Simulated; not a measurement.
**AlN+ (doublet): trial inputs and their diagnosis**

2 inputs are run for AlN+ (doublet) as typed; the log has to tell whether the result can be used and what must change.

Computed with an electronic-structure code, Gaussian basis. Level: the settings change from run to run.

10 further runs of the same task are left out: 3 that didn't finish, 7 set aside as unsound or not needed.

### Step 1. What is computed

The geometry is a PBE0/def2-TZVP stationary point (not a proven minimum) of the parent state, kept for this charge and spin.

2 atoms, charge 1, spin multiplicity 2.

Atoms are counted from 1 here; the program's logs count them from 0.

Bond lengths: Al1–N2 1.668 Å.

### Step 2. Try 1

File in.yaml:

```yaml
crystal:
  periodic: [false, false, false]
  atoms:
    - {symbol: Al, position_ang: [0.000000, 0.000000, 0.000000]}
    - {symbol: N, position_ang: [0.000000, 0.000000, 1.668087]}
basis:
  gaussian: {orbitals: aug-cc-pVDZ}
total_charge: 1
magnetization: {spin_polarized: false, initial_magnetization: 1}
correlation: {active_space: {ras: {orbitals: [3, 1, 40], electrons: 27, max_holes: 2, max_particles: 2}, fixed_orbitals: true}}
```

Launch:

```sh
$ dft run in.yaml --threads 1 --pin off --events-out ev --progress --plain --max-ram 2393MiB
```

The log of the run:

```text
Functional definition: HF
  name "HF"
  cite "Fock, Z. Phys. 61, 126 (1930) doi:10.1007/BF01340294"
  parent pbe
  exchange = exact_x
  correlation = 0
503 factors; integrals over basis functions are off by at most 6.6e-4 eV
mean field evaluation 1: about -8040.3870 eV, gradient 5.9e1 eV
mean field evaluation 2: about -8040.3876 eV, gradient 5.9e1 eV
mean field evaluation 4: about -8051.1352 eV, gradient 7.8e0 eV
mean field evaluation 8: about -8051.5859 eV, gradient 3.5e-1 eV
mean field evaluation 16: about -8051.2885 eV, gradient 6.4e0 eV
mean field evaluation 32: about -8051.5866 eV, gradient 1.6e-6 eV
mean field evaluation 64: about -8051.6040 eV, gradient 1.7e0 eV
mean field evaluation 96: about -8051.6541 eV, gradient 9.1e-2 eV
mean field evaluation 128: about -8050.5884 eV, gradient 1.0e1 eV
mean field evaluation 160: about -8051.5824 eV, gradient 4.3e-1 eV
mean field evaluation 192: about -8040.3877 eV, gradient 5.9e1 eV
mean field -8051.65426860 eV, -295.8928367636 hartree, gradient 2.3e-6 eV, S^2 0.750000; 11 other end points of the search recorded, 0 dependent functions left out
reference -8051.65426860 eV, -295.8928367636 hartree; 10, 9 occupied and 40, 41 virtual orbitals, 503 factors
Error: 27 electrons in 44 orbitals form no window around the highest filled level of the reference
```

It took 1.5 s on 1 thread of Arm Neoverse V2, shared host.

Diagnosis: The run stopped with an error. The electron count of the restricted space is wrong. Cure: count the correlated electrons again.

### Step 3. Try 2

File in.yaml:

```yaml
crystal:
  periodic: [false, false, false]
  atoms:
    - {symbol: Al, position_ang: [0.000000, 0.000000, 0.000000]}
    - {symbol: N, position_ang: [0.000000, 0.000000, 1.668087]}
basis:
  gaussian: {orbitals: cc-pVTZ}
total_charge: 1
magnetization: {spin_polarized: false, initial_magnetization: 1}
correlation: {active_space: {ras: {orbitals: [3, 1, 54], electrons: 4, max_holes: 2, max_particles: 2}, fixed_orbitals: true}}
scf: {lower_state_search: off}
output: {forces: true}
```

Launched as before.

The log of the run:

```text
Functional definition: HF
  name "HF"
  cite "Fock, Z. Phys. 61, 126 (1930) doi:10.1007/BF01340294"
  parent pbe
  exchange = exact_x
  correlation = 0
these checks for a lower state are left out or cut short: starts, cluster_reference, orbital_swaps, neighbouring_geometries, increment
396 factors; integrals over basis functions are off by at most 1.3e-3 eV
mean field evaluation 1: about -8041.2057 eV, gradient 6.1e1 eV
mean field evaluation 2: about -8041.2808 eV, gradient 6.1e1 eV
mean field evaluation 4: about -8051.8207 eV, gradient 7.6e0 eV
mean field evaluation 8: about -8052.2324 eV, gradient 6.7e-1 eV
mean field evaluation 16: about -8052.2405 eV, gradient 1.3e-6 eV
mean field -8052.24047373 eV, -295.9143794049 hartree, gradient 2.7e-6 eV, S^2 0.750000; 0 other end points of the search recorded, 0 dependent functions left out
reference -8052.24047373 eV, -295.9143794049 hartree; 10, 9 occupied and 54, 55 virtual orbitals, 396 factors
Error: 4 electrons in 58 orbitals form no window around the highest filled level of the reference
```

It took 0.27 s on 1 thread of Arm Neoverse V2, shared host.

What is wrong: The run stopped with an error. The electron count of the restricted space is wrong. Cure: count the correlated electrons again.

### Step 4. How the runs ended

```tsv
try	level	ended	cause	time
1	CISD/aug-cc-pVDZ	stopped by an error	the electron count of the restricted space is wrong	1.5 s
2	CISD/cc-pVTZ	stopped by an error	the electron count of the restricted space is wrong	0.27 s
```

2 stopped by an error.
